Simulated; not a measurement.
**GePt, first-principles data**

GePt:
```
CELL_PARAMETERS angstrom
      5.73849     0.00000     0.00000
      0.00000     3.71572     0.00000
      0.00000     0.00000     6.06531
ATOMIC_POSITIONS crystal
  Pt 0.50092 0.25000 0.69083
  Pt 0.00092 0.25000 0.80917
  Pt 0.49908 0.75000 0.30917
  Pt 0.99908 0.75000 0.19083
  Ge 0.68456 0.25000 0.08907
  Ge 0.18456 0.25000 0.41093
  Ge 0.31544 0.75000 0.91093
  Ge 0.81544 0.75000 0.58907
```

Space group Pnma (No. 62); conventional cell a = 5.7385 Å, b = 3.7157 Å, c = 6.0653 Å, α = β = γ = 90.00°.

Method: the unnamed program at the PBEsol level (PAW). Geometry: relaxed at this level of theory. Other levels are named where they apply.

**Cell and energy**

```json
{
 "volume_per_atom": "16.17 Å³",
 "density": "13.75 g/cm³",
 "Formation energy from the elements (no fitted shifts)": "-0.51 eV/atom"
}
```

**Electronic structure**

```json
{
 "electronic_character": "metallic (no gap)",
 "Density of states at the Fermi level": "0.24 states/eV per atom (mean over ±0.08 eV)"
}
```

**Mechanics**

```json
{
 "Elastic constants (relaxed ions, GPa)": "C11 = 239, C22 = 225, C33 = 231, C12 = 146, C13 = 128, C23 = 131, C44 = 76.2, C55 = 86.1, C66 = 60.5",
 "mechanical_stability": "stable (all eigenvalues of C positive)",
 "hill_bulk_and_shear_moduli": "167 and 62.0 GPa",
 "Young's modulus": "165 GPa",
 "Poisson's ratio": "0.33",
 "debye_temperature_from_the_elastic_constants": "280 K"
}
```

Measured values beside these (the calculation is for a static lattice, so differences also hold thermal and zero-point effects unless the basis says static lattice):

| quantity | measured | PBEsol | basis and source |
|---|---|---|---|
| ΔH_f (eV/atom) | -0.47 | -0.51 | room temperature; 298 K; as given in Amanda Wang, Ryan Kingsbury, Matthew McDermott et al., Scientific Reports (2021), doi:10.1038/s41598-021-94550-5 |

Symmetry was held in the PBEsol relaxation. No spin polarisation was allowed. As this level gives no gap, shear constants depend on the k-mesh and smearing (Fermi–Dirac, 0.1 eV here). On the denser mesh and wider smearing of the elastic run this cell carries a stress of 0.4 GPa. The references are the lowest solids computed at this level, not always the standard phases. Scalar-relativistic: spin–orbit coupling is off unless named, which matters more the heavier the elements.

Potentials: the later of the program's two PAW sets.
